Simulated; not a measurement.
**Ladder of methods for the band gap of rock-salt ScN**

Reference value: 0.9 ± 0.1 eV (measured, temperature not stated, no zero-point or thermal correction, indirect Γ-X, our sources range from 0.90 to 1.30; as tabulated in Qteish et al. (2006), arXiv:cond-mat/0611435).

| level (code) | value (eV) | cell (Å³/atom) |
|---|---|---|
| LDA | 0.00 | 11.40 |
| BLYP | (withheld) | 11.40 |
| PBE | 0.00 | 11.40 |
| rVV10 | 0.03 (indirect) | 11.62 |
| r²SCAN | 0.33 (indirect) | 11.40 |
| r²SCAN0 | (withheld) | 11.40 |
| Hartree–Fock | 7.97 (indirect) | 11.40 |

Task: What belongs in the gaps?

Result: 
- BLYP, value (eV): 0.09 (indirect)
- r²SCAN0, value (eV): 1.86 (indirect)

Differences against the reference: LDA -0.90 eV, BLYP -0.81 eV, PBE -0.90 eV, rVV10 -0.87 eV, r²SCAN -0.57 eV, r²SCAN0 +0.96 eV, Hartree–Fock +7.07 eV.

The levels aren't ranked against this reference (sources at odds).

Semilocal Kohn–Sham gaps run low as a rule, and all computed gaps are for a static lattice, while measured ones hold electron–phonon shifts unless said otherwise. A gap of zero means that the bands touch or overlap; how far they overlap is not shown.  Values are at the measured cell; rVV10 at the level's own relaxed cell. Cutoffs and k meshes differ between the levels. The program's density-functional and Hartree–Fock values are scalar-relativistic unless marked +SOC, with PAW data made under PBE.

Differences are worked out from the printed values.
